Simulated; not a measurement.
**MgSiH (quartet): correlated methods under varied settings at scale of all distances = 1.000**

What do other methods and options give for MgSiH (quartet) at this geometry, and how long do they take?

The runs use an electronic-structure code, Gaussian basis; the settings change from run to run.

14 further runs of the same task are left out: 10 that didn't finish, 4 set aside as unsound or not needed.

### Step 1. The geometry

The geometry derives from a PBE0/def2-TZVP stationary point (not a proven minimum). All distances are scaled together.

3 atoms, charge 0, spin multiplicity 4.

Atoms are counted from 1 here; the program's logs count them from 0.

Bond lengths: Si1–Mg2 2.479 Å, Si1–H3 1.497 Å. Angles: Mg2–Si1–H3 180.0°.

Geometry (Å):

```xyz
3

Si    0.0000    0.0000    0.3275
Mg    0.0000    0.0000   -2.1517
H     0.0000    0.0000    1.8241
```

### Step 2. HF/6-31G

Contents of in.yaml:

```yaml
crystal:
  periodic: [false, false, false]
  atoms:
    - {symbol: Si, position_ang: [0.000000, 0.000000, 0.327533]}
    - {symbol: Mg, position_ang: [0.000000, 0.000000, -2.151667]}
    - {symbol: H, position_ang: [0.000000, 0.000000, 1.824133]}
basis:
  gaussian: {orbitals: 6-31G}
magnetization: {spin_polarized: true, initial_magnetization: 3}
hamiltonian: {xc: hf}
output: {forces: true, orbitals: {seedname: orbitals}}
```

On the command line:

```
> dft run in.yaml --threads 1 --pin off --events-out ev --progress --plain --max-ram 2393MiB
```

The program printed:

```text
Functional definition: HF
  name "HF"
  cite "Fock, Z. Phys. 61, 126 (1930) doi:10.1007/BF01340294"
  parent pbe
  exchange = exact_x
  correlation = 0
304 factors; integrals over basis functions are off by at most 1.9e-4 eV
mean field evaluation 1: about -13305.6287 eV, gradient 5.7e0 eV
mean field evaluation 2: about -13305.6448 eV, gradient 5.7e0 eV
mean field evaluation 4: about -13306.5700 eV, gradient 1.3e0 eV
mean field evaluation 8: about -13306.6495 eV, gradient 7.5e-3 eV
mean field -13306.64945405 eV, -489.0103478654 hartree, gradient 2.3e-5 eV, S^2 3.774732; 0 other end points of the search recorded, 0 dependent functions left out
the calculation of the forces begins
reference -13306.64945405 eV, -489.0103478654 hartree; 15, 12 occupied and 13, 16 virtual orbitals, 304 factors
Total energy: -13306.64945405 eV, -489.0103478654 hartree
Atom 0 at     0.000000     0.000000     0.327533 Å, force     0.000000     0.000000     0.384388 eV/Å
Atom 1 at     0.000000     0.000000    -2.151667 Å, force    -0.000000     0.000000    -0.368101 eV/Å
Atom 2 at     0.000000     0.000000     1.824133 Å, force     0.000000     0.000000    -0.016287 eV/Å
Dipole moment:     0.000000     0.000000    -0.581094 e Å
```

It took 0.33 s on 1 thread of Arm Neoverse V1, shared host.

From the report: ⟨S²⟩ of the determinant 3.775 (pure quartet: 3.75).

### Step 3. CCSD(T) on ROHF/6-31G

Contents of in.yaml:

```yaml
crystal:
  periodic: [false, false, false]
  atoms:
    - {symbol: Si, position_ang: [0.000000, 0.000000, 0.327533]}
    - {symbol: Mg, position_ang: [0.000000, 0.000000, -2.151667]}
    - {symbol: H, position_ang: [0.000000, 0.000000, 1.824133]}
basis:
  gaussian: {orbitals: 6-31G}
magnetization: {spin_polarized: false, initial_magnetization: 3}
correlation: {method: ccsd_t, electrons: all, diis_vectors: 12}
scf: {lower_state_search: off}
output: {forces: true}
```

Launched as before.

The program printed (excerpt; [...] marks lines left out):

```text
Functional definition: HF
  name "HF"
  cite "Fock, Z. Phys. 61, 126 (1930) doi:10.1007/BF01340294"
  parent pbe
[...]
304 factors; integrals over basis functions are off by at most 1.9e-4 eV
[...]
mean field -13306.51743300 eV, -489.0054961813 hartree, gradient 3.1e-6 eV, S^2 3.750000; 0 other end points of the search recorded, 0 dependent functions left out
reference -13306.51743300 eV, -489.0054961813 hartree; 15, 12 occupied and 13, 16 virtual orbitals, 304 factors
second order -1.21170593 eV of doubles, -0.06929389 eV of singles
cycle   1  -1.56456294 eV  change   -2.8e-1 eV  update   6.3e-2
[...]
cycle  13  -1.75658026 eV  change    9.4e-9 eV  update   5.7e-7
perturbative correction -0.04059750 eV, -0.0014919305 hartree
[...]
Total energy: -13308.31461076 eV, -489.0715412457 hartree
Atom 0 at     0.000000     0.000000     0.327533 Å, force    -0.000000     0.000000    -0.008222 eV/Å
Atom 1 at     0.000000     0.000000    -2.151667 Å, force    -0.000000    -0.000000    -0.510565 eV/Å
Atom 2 at     0.000000     0.000000     1.824133 Å, force    -0.000000    -0.000000     0.518787 eV/Å
Dipole moment:     0.000000    -0.000000    -0.411119 e Å
Checks for a lower state left out: starts, cluster_reference, orbital_swaps, neighbouring_geometries, increment
```

It took 2.7 s on 1 thread of Arm Neoverse V1, shared host.

From the report: correlation -1.7972 eV; T1 0.017; largest double amplitude 0.05.

### Step 4. CASCI(5,6)/6-31G

in.yaml, as its differences from that of step 3:

```diff
@@ -9,4 +9,3 @@
 magnetization: {spin_polarized: false, initial_magnetization: 3}
-correlation: {method: ccsd_t, electrons: all, diis_vectors: 12}
+correlation: {active_space: {window: {electrons: 5, orbitals: 6}, fixed_orbitals: true, states: [{multiplicity: 4, weights: [1, 0.5]}, {multiplicity: 6, weights: [1]}]}}
 scf: {lower_state_search: off}
-output: {forces: true}
```

Launched as before.

The program printed (excerpt; [...] marks lines left out):

```text
Functional definition: HF
  name "HF"
  cite "Fock, Z. Phys. 61, 126 (1930) doi:10.1007/BF01340294"
  parent pbe
[...]
538 factors; integrals over basis functions are off by at most 1.4e-7 eV
[...]
mean field -13306.51753200 eV, -489.0054998193 hartree, gradient 3.1e-6 eV, S^2 3.750000; 0 other end points of the search recorded, 0 dependent functions left out
reference -13306.51753200 eV, -489.0054998193 hartree; 15, 12 occupied and 13, 16 virtual orbitals, 538 factors
state -13306.57669767 eV, -489.0076741177 hartree
state -13302.90870664 eV, -488.8728779338 hartree
state -13299.86743666 eV, -488.7611133234 hartree
Total energy: -13303.15939506 eV, -488.8820905632 hartree
Checks for a lower state left out: stability, starts, cluster_reference, orbital_swaps, neighbouring_geometries, increment
```

It took 0.27 s on 1 thread of Arm Neoverse V1, shared host.

From the report: 24 determinants; active occupations (of the averaged states) 1.58, 1.01, 0.99, 0.82, 0.59, 0.01.

### Step 5. CASSCF(7,7)/6-31G

Contents of in.yaml:

```yaml
crystal:
  periodic: [false, false, false]
  atoms:
    - {symbol: Si, position_ang: [0.000000, 0.000000, 0.327533]}
    - {symbol: Mg, position_ang: [0.000000, 0.000000, -2.151667]}
    - {symbol: H, position_ang: [0.000000, 0.000000, 1.824133]}
basis:
  gaussian: {orbitals: 6-31G}
magnetization: {spin_polarized: false, initial_magnetization: 3}
correlation: {active_space: {window: {electrons: 7, orbitals: 7}, states: [{multiplicity: 4, weights: [1, 0.5]}]}}
scf: {lower_state_search: off}
```

Same command.

The program printed:

```text
Functional definition: HF
  name "HF"
  cite "Fock, Z. Phys. 61, 126 (1930) doi:10.1007/BF01340294"
  parent pbe
  exchange = exact_x
  correlation = 0
these checks for a lower state are left out or cut short: stability, starts, cluster_reference, orbital_swaps, neighbouring_geometries, increment
538 factors; integrals over basis functions are off by at most 1.4e-7 eV
mean field evaluation 1: about -13305.7801 eV, gradient 5.7e0 eV
mean field evaluation 2: about -13305.7964 eV, gradient 5.7e0 eV
mean field evaluation 4: about -13306.4928 eV, gradient 8.2e-1 eV
mean field evaluation 8: about -13306.5175 eV, gradient 6.1e-4 eV
mean field -13306.51753200 eV, -489.0054998193 hartree, gradient 3.1e-6 eV, S^2 3.750000; 0 other end points of the search recorded, 0 dependent functions left out
reference -13306.51753200 eV, -489.0054998193 hartree; 15, 12 occupied and 13, 16 virtual orbitals, 538 factors
state -13306.70596009 eV, -489.0124244240 hartree
state -13303.53300160 eV, -488.8958203503 hartree
Total energy: -13305.64830726 eV, -488.9735563995 hartree
Checks for a lower state left out: stability, starts, cluster_reference, orbital_swaps, neighbouring_geometries, increment
```

It took 0.54 s on 1 thread of Arm Neoverse V1, shared host.

From the report: 441 determinants; active occupations (of the averaged states) 2.00, 1.93, 1.03, 0.99, 0.72, 0.31, 0.01.

### Step 6. CASCI(5,7)/6-31G

in.yaml, as its differences from that of step 5:

```diff
@@ -9,3 +9,3 @@
 magnetization: {spin_polarized: false, initial_magnetization: 3}
-correlation: {active_space: {window: {electrons: 7, orbitals: 7}, states: [{multiplicity: 4, weights: [1, 0.5]}]}}
-scf: {lower_state_search: off}
+correlation: {active_space: {window: {electrons: 5, orbitals: 7}, fixed_orbitals: true, states: [{multiplicity: 4, weights: [1, 1, 1]}, {multiplicity: 6, weights: [1]}], root: 2}}
+scf: {lower_state_search: light}
```

The command is unchanged.

The program printed:

```text
Functional definition: HF
  name "HF"
  cite "Fock, Z. Phys. 61, 126 (1930) doi:10.1007/BF01340294"
  parent pbe
  exchange = exact_x
  correlation = 0
538 factors; integrals over basis functions are off by at most 1.4e-7 eV
mean field evaluation 1: about -13305.7801 eV, gradient 5.7e0 eV
mean field evaluation 2: about -13305.7964 eV, gradient 5.7e0 eV
mean field evaluation 4: about -13306.4928 eV, gradient 8.2e-1 eV
mean field evaluation 8: about -13306.5175 eV, gradient 6.1e-4 eV
mean field -13306.51753200 eV, -489.0054998193 hartree, gradient 3.1e-6 eV, S^2 3.750000; 0 other end points of the search recorded, 0 dependent functions left out
reference -13306.51753200 eV, -489.0054998193 hartree; 15, 12 occupied and 13, 16 virtual orbitals, 538 factors
state -13306.61757182 eV, -489.0091762151 hartree
state -13302.97630194 eV, -488.8753620150 hartree
state -13302.97630194 eV, -488.8753620150 hartree
state -13300.08503943 eV, -488.7691100777 hartree
Total energy: -13302.97630194 eV, -488.8753620150 hartree
```

Run time: 0.3 s. Hardware: 1 thread of Arm Neoverse V1, shared host.

From the report: 68 determinants; active occupations (of the averaged states) 1.70, 1.01, 1.01, 0.55, 0.48, 0.24, 0.01.

### Step 7. NEVPT2(5,4)/6-31G

Contents of in.yaml:

```yaml
crystal:
  periodic: [false, false, false]
  atoms:
    - {symbol: Si, position_ang: [0.000000, 0.000000, 0.327533]}
    - {symbol: Mg, position_ang: [0.000000, 0.000000, -2.151667]}
    - {symbol: H, position_ang: [0.000000, 0.000000, 1.824133]}
basis:
  gaussian: {orbitals: 6-31G}
magnetization: {spin_polarized: false, initial_magnetization: 3}
hamiltonian: {pseudopotentials: {relativity: scalar}}
correlation: {method: sc_nevpt2, electrons: valence, active_space: {window: {electrons: 5, orbitals: 4}}}
accuracy: high
```

Launched as before.

The program printed:

```text
Functional definition: HF
  name "HF"
  cite "Fock, Z. Phys. 61, 126 (1930) doi:10.1007/BF01340294"
  parent pbe
  exchange = exact_x
  correlation = 0
574 factors; integrals over basis functions are off by at most 3.6e-9 eV
mean field evaluation 1: about -13328.2464 eV, gradient 5.7e0 eV
mean field evaluation 2: about -13328.2628 eV, gradient 5.7e0 eV
mean field evaluation 4: about -13328.9581 eV, gradient 8.3e-1 eV
mean field evaluation 8: about -13328.9832 eV, gradient 6.4e-4 eV
mean field -13328.98316023 eV, -489.8310964291 hartree, gradient 2.5e-8 eV, S^2 3.750000; 0 other end points of the search recorded, 0 dependent functions left out
reference -13328.98316023 eV, -489.8310964291 hartree; 15, 12 occupied and 13, 16 virtual orbitals, 574 factors
state -13328.98316023 eV, -489.8310964291 hartree
state -13328.98316023 eV, -489.8310964291 hartree; corrected -13330.09615996 eV, -489.8719984147 hartree
WARN: 1 active orbitals are nearly empty or full. The corrections depend on them more than the energy does, and are more stable in an active space without them
Total energy: -13330.09615996 eV, -489.8719984147 hartree
Relativity: scalar
```

Run time: 0.75 s. Hardware: 1 thread of Arm Neoverse V1, shared host.

From the report: 2 determinants; active occupations 2.00, 1.00, 1.00, 1.00. The report marks this result as in doubt.

### Step 8. CCSDT(Q)/B/6-31G

Contents of in.yaml:

```yaml
crystal:
  periodic: [false, false, false]
  atoms:
    - {symbol: Si, position_ang: [0.000000, 0.000000, 0.327533]}
    - {symbol: Mg, position_ang: [0.000000, 0.000000, -2.151667]}
    - {symbol: H, position_ang: [0.000000, 0.000000, 1.824133]}
basis:
  gaussian: {orbitals: 6-31G}
magnetization: {spin_polarized: false, initial_magnetization: 3}
hamiltonian: {xc: {name: B3LYP}}
correlation: {method: ccsdt_q_b, electrons: outside_noble_gas}
scf: {lower_state_search: off}
output: {forces: true}
```

Launched as before.

The program printed (excerpt; [...] marks lines left out):

```text
Functional definition: B3LYP
  name "B3LYP"
  cite "Stephens, Devlin, Chabalowski & Frisch, J. Phys. Chem. 98, 11623 (1994) doi:10.1021/j100096a001"
  cite "Becke, Phys. Rev. A 38, 3098 (1988) doi:10.1103/PhysRevA.38.3098"
  cite "Lee, Yang & Parr, Phys. Rev. B 37, 785 (1988) doi:10.1103/PhysRevB.37.785"
  cite "Vosko, Wilk & Nusair, Can. J. Phys. 58, 1200 (1980) doi:10.1139/p80-159"
[...]
538 factors; integrals over basis functions are off by at most 1.4e-7 eV
[...]
mean field -13335.18415516 eV, -490.0589787898 hartree, gradient 1.0e-6 eV, S^2 3.750000; 0 other end points of the search recorded, 0 dependent functions left out
10 core orbitals not correlated: weight in the atoms' cores, before any rotation towards them, 1.000 or more for the frozen orbitals, at most 0.000 for the correlated occupied ones
reference -13306.28234647 eV, -488.9968569105 hartree; 5, 2 occupied and 13, 16 virtual orbitals, 538 factors
second order -1.13911186 eV of doubles, -0.15970366 eV of singles
cycle   1  -1.57562216 eV  change   -2.8e-1 eV  update   6.2e-2
[...]
cycle  15  -1.78568353 eV  change    9.8e-8 eV  update   4.3e-7
perturbative correction -0.00114558 eV, -0.0000420995 hartree
[...]
Total energy: -13308.06917558 eV, -489.0625216694 hartree
Atom 0 at     0.000000     0.000000     0.327533 Å, force     0.000000    -0.000000    -0.003316 eV/Å
Atom 1 at     0.000000     0.000000    -2.151667 Å, force    -0.000000    -0.000000    -0.527680 eV/Å
Atom 2 at     0.000000     0.000000     1.824133 Å, force     0.000000     0.000000     0.530996 eV/Å
Dipole moment:     0.000000     0.000000    -0.403604 e Å
Checks for a lower state left out: starts, cluster_reference, orbital_swaps, neighbouring_geometries, increment
```

Wall time 10 s (1 thread of Arm Neoverse V1, shared host).

From the report: correlation -1.7868 eV; T1 0.031; largest double amplitude 0.05. The orbitals are Kohn-Sham ones, so correlation energy and T1 don't compare with those on Hartree-Fock orbitals.

### Step 9. CCSDT(Q)/B on ROHF/6-31G

in.yaml, as its differences from that of step 8:

```diff
@@ -9,5 +9,4 @@
 magnetization: {spin_polarized: false, initial_magnetization: 3}
-hamiltonian: {xc: {name: B3LYP}}
+hamiltonian: {pseudopotentials: {relativity: scalar}}
 correlation: {method: ccsdt_q_b, electrons: outside_noble_gas}
-scf: {lower_state_search: off}
 output: {forces: true}
```

Same command.

The program printed (excerpt; [...] marks lines left out):

```text
Functional definition: HF
  name "HF"
  cite "Fock, Z. Phys. 61, 126 (1930) doi:10.1007/BF01340294"
  parent pbe
[...]
538 factors; integrals over basis functions are off by at most 1.4e-7 eV
[...]
mean field -13328.98316020 eV, -489.8310964279 hartree, gradient 3.5e-6 eV, S^2 3.750000; 2 other end points of the search recorded, 0 dependent functions left out
determinant -13328.98316020 eV, -489.8310964279 hartree, with singles and doubles -13330.56951630 eV, -489.8893939395 hartree
determinant -13325.90545425 eV, -489.7179928207 hartree, with singles and doubles -13327.23846661 eV, -489.7669801211 hartree
determinant -13325.50467763 eV, -489.7032645513 hartree, with singles and doubles -13327.27959527 eV, -489.7684915717 hartree
10 core orbitals not correlated: weight in the atoms' cores, before any rotation towards them, 1.000 or more for the frozen orbitals, at most 0.000 for the correlated occupied ones
reference -13328.98316020 eV, -489.8310964279 hartree; 5, 2 occupied and 13, 16 virtual orbitals, 538 factors
second order -1.03195264 eV of doubles, -0.06853000 eV of singles
cycle   1  -1.39502250 eV  change   -2.9e-1 eV  update   6.6e-2
[...]
cycle  16  -1.63681516 eV  change    3.4e-7 eV  update   2.4e-7
perturbative correction -0.00093393 eV, -0.0000343212 hartree
[...]
Total energy: -13330.62090928 eV, -489.8912825968 hartree
Relativity: scalar
Atom 0 at     0.000000     0.000000     0.327533 Å, force    -0.000000    -0.000000    -0.015732 eV/Å
Atom 1 at     0.000000     0.000000    -2.151667 Å, force    -0.000000    -0.000000    -0.505459 eV/Å
Atom 2 at     0.000000     0.000000     1.824133 Å, force     0.000000     0.000000     0.521191 eV/Å
Dipole moment:     0.000000     0.000000    -0.403062 e Å
```

It took 8.5 s on 1 thread of Arm Neoverse V1, shared host.

From the report: correlation -1.6377 eV; T1 0.034; largest double amplitude 0.05.

### Step 10. CCSDT(Q)/B/def2-SVP

Contents of in.yaml:

```yaml
crystal:
  periodic: [false, false, false]
  atoms:
    - {symbol: Si, position_ang: [0.000000, 0.000000, 0.327533]}
    - {symbol: Mg, position_ang: [0.000000, 0.000000, -2.151667]}
    - {symbol: H, position_ang: [0.000000, 0.000000, 1.824133]}
basis:
  gaussian: {orbitals: def2-SVP}
magnetization: {spin_polarized: false, initial_magnetization: 3}
hamiltonian: {xc: {name: PBE0}}
correlation: {method: ccsdt_q_b, electrons: outside_noble_gas, diis_vectors: 12}
output: {forces: true}
```

The command is unchanged.

The program printed (excerpt; [...] marks lines left out):

```text
Functional definition: PBE0
  name "PBE0"
  cite "Adamo & Barone, J. Chem. Phys. 110, 6158 (1999) doi:10.1063/1.478522"
  cite "Perdew, Burke & Ernzerhof, Phys. Rev. Lett. 77, 3865 (1996) doi:10.1103/PhysRevLett.77.3865"
  parent pbe
[...]
591 factors; integrals over basis functions are off by at most 2.1e-7 eV
[...]
mean field -13324.74711834 eV, -489.6754247612 hartree, gradient 9.4e-6 eV, S^2 3.750000; 0 other end points of the search recorded, 0 dependent functions left out
10 core orbitals not correlated: weight in the atoms' cores, before any rotation towards them, 1.000 or more for the frozen orbitals, at most 0.000 for the correlated occupied ones
reference -13303.06160645 eV, -488.8784968980 hartree; 5, 2 occupied and 26, 29 virtual orbitals, 591 factors
second order -2.35343513 eV of doubles, -0.17699186 eV of singles
cycle   1  -2.91773619 eV  change   -3.9e-1 eV  update   6.2e-2
[...]
cycle  16  -3.18155062 eV  change   -2.7e-7 eV  update   3.4e-7
perturbative correction -0.00487095 eV, -0.0001790042 hartree
[...]
Total energy: -13306.24802802 eV, -488.9955957310 hartree
Atom 0 at     0.000000     0.000000     0.327533 Å, force    -0.000000    -0.000000     0.144483 eV/Å
Atom 1 at     0.000000     0.000000    -2.151667 Å, force     0.000000     0.000000    -0.177132 eV/Å
Atom 2 at     0.000000     0.000000     1.824133 Å, force    -0.000000     0.000000     0.032649 eV/Å
Dipole moment:     0.000000     0.000000    -0.379265 e Å
```

It took 35 s on 1 thread of Arm Neoverse V1, shared host; peak memory 0.45 GiB.

From the report: correlation -3.1864 eV; T1 0.026; largest double amplitude 0.05. The orbitals are Kohn-Sham ones, so correlation energy and T1 don't compare with those on Hartree-Fock orbitals.

### Step 11. All runs side by side

Where basis and cores are those of an earlier FCI/6-31G run (-13308.1537 eV), and the state is the same kind, the miss against it is given. † marks a result that the program doubts.

| level | correlated | functions | energy (eV) | from FCI (meV) | time |
| --- | --- | --- | --- | --- | --- |
| HF/6-31G |  | 28 | -13306.6495 | 1504.3 | 0.33 s |
| CCSD(T) on ROHF/6-31G | all | 28 | -13308.3146 |  | 2.7 s |
| CASCI(5,6)/6-31G (mean of several states) |  | 28 | -13303.1594 |  | 0.27 s |
| CASSCF(7,7)/6-31G (mean of several states) |  | 28 | -13305.6483 |  | 0.54 s |
| CASCI(5,7)/6-31G (excited root 2 of an average) |  | 28 | -13302.9763 |  | 0.3 s |
| NEVPT2(5,4)/6-31G (relativity set) † | valence | 28 | -13330.0962 |  | 0.75 s |
| CCSDT(Q)/B/6-31G (on B3LYP orbitals) | outside noble gas | 28 | -13308.0692 | 84.6 | 10 s |
| CCSDT(Q)/B on ROHF/6-31G (relativity set) | outside noble gas | 28 | -13330.6209 |  | 8.5 s |
| CCSDT(Q)/B/def2-SVP (on PBE0 orbitals) | outside noble gas | 41 | -13306.2480 |  | 35 s |

### Step 12. Summary of results

```
quantity                                              value
    runs                                                  9
quickest  CASCI(5,6)/6-31G (mean of several states), 0.27 s
 slowest       CCSDT(Q)/B/def2-SVP (on PBE0 orbitals), 35 s
```

In words: Total energies in different bases, with other cores or another treatment of relativity can't be set against each other. CCSDT(Q)/B/def2-SVP (on PBE0 orbitals) took 128 times as long as CASCI(5,6)/6-31G (mean of several states); the jobs differ in more than the method. Hartree-Fock, CASSCF and CASCI lack dynamic correlation by design. Cores frozen from Kohn-Sham orbitals shift the total energy.
